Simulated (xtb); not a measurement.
# CH6Si (methylsilane): GFN2-xTB

Aim: a geometry optimisation of CH6Si (methylsilane). 

The calculation is run with xtb 6.7.1 later snapshot.

2 further runs of the same task are left out: 2 set aside as unsound or not needed.

### Step 1. The system as given

The species is CH6Si (8 atoms), meant as a singlet with charge 0. As SMILES, `C[SiH3]`. The shape is that of a PBE0-D4/def2-TZVP optimisation. The run starts from this shape.

Bond lengths: C1–Si2 1.871 Å, C1–H3 1.092 Å, C1–H4 1.092 Å, C1–H5 1.092 Å, Si2–H6 1.488 Å, Si2–H7 1.488 Å, Si2–H8 1.488 Å. Some angles: C1–Si2–H6 110.7°, C1–Si2–H7 110.7°, C1–Si2–H8 110.7°, Si2–C1–H3 110.8°, Si2–C1–H4 110.8°, Si2–C1–H5 110.8°, H6–Si2–H7 108.2°, H6–Si2–H8 108.2°, H7–Si2–H8 108.2°, H3–C1–H4 108.1°.

### Step 2. A structure relaxation at GFN2-xTB

Contents of .CHRG:

```
0
```

Contents of .UHF:

```
0
```

Contents of geom.xyz:

```xyz
8
start
C     -0.18150000     0.23974000    -0.94030000
Si     0.16242000    -0.21455000     0.84150000
H     -1.24047000     0.11251000    -1.17558000
H      0.39547000    -0.39142000    -1.61980000
H      0.08660000     1.28072000    -1.13386000
H     -0.62496000     0.64622000     1.76539000
H      1.60556000    -0.04001000     1.15987000
H     -0.20311000    -1.63321000     1.10278000
```

On the command line:

```console
$ xtb geom.xyz -o vtight --gfn 2 > run.log
```

Q: Predict the results. Wanted: total energy at the end; dipole moment; HOMO energy; LUMO energy; HOMO–LUMO gap; dispersion energy; mean polarisability.

Answer, from the run:

Level: GFN2-xTB.

| quantity | value |
| --- | --- |
| total energy at the end | -6.91963 Eh |
| dipole moment | 0.41 D |
| HOMO energy | -11.02 eV |
| LUMO energy | -4.63 eV |
| HOMO–LUMO gap | 6.38 eV |
| dispersion energy | -8.08 kJ/mol |
| mean polarisability (D4 model) | 45.2 bohr³ |

At the final geometry: Bond lengths: C1–Si2 1.895 Å, C1–H3 1.087 Å, C1–H4 1.087 Å, C1–H5 1.087 Å, Si2–H6 1.465 Å, Si2–H7 1.465 Å, Si2–H8 1.465 Å. Some angles: C1–Si2–H6 109.5°, C1–Si2–H7 109.5°, C1–Si2–H8 109.5°, Si2–C1–H3 111.3°, Si2–C1–H4 111.3°, Si2–C1–H5 111.3°, H6–Si2–H7 109.4°, H6–Si2–H8 109.4°, H7–Si2–H8 109.4°, H3–C1–H4 107.6°. The optimisation took 6 steps and changed the energy by -0.025 eV. Experiment gives 0.74 D for the dipole moment (NIST CCCBDB), so the computed value is 0.33 D (44 %) too low.

**Sources of the measured values.**

NIST CCCBDB quotes, for the gas: dipole moment 0.74 D.

The xtb run behind this (8 atoms in its input) took 0.05 s of wall time on one thread of Arm Neoverse N1. The host was shared with other jobs.
